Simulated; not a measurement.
Chalcopyrite CdSnP2, treated with PBE-D3(BJ) (PAW).

Settings: plane-wave cutoff 520 eV, 8×8×8 k mesh, Fermi–Dirac smearing 0.01 eV, scalar-relativistic PAW data made under PBE.

Response to compression and expansion (c/a hardly changes):

Shape and atoms are relaxed at each volume.

```
V (Å³/atom)  P (GPa)  direct gap at Γ (eV)
-----------  -------  --------------------
24.214          2.83                 0.602
24.719          1.32                 0.508
25.223         -0.02                 0.417
25.728         -1.21                 0.329
26.232         -2.28                 0.242
```

A straight line through the gaps at Γ against ln V gives a volume deformation potential dE_g(Γ)/d ln V of -4.5 eV: the gap at Γ widens under compression.

Measured, for comparison: band gap 1.17 eV (temperature not stated, not corrected to a static lattice, direct or pseudo-direct at Γ; as tabulated in Ghosh et al. (2024), arXiv:2401.16805).

Note: the relaxation could not lower the start's symmetry, so the cell can be a saddle point above a distorted one.

Spin–orbit coupling is not included.
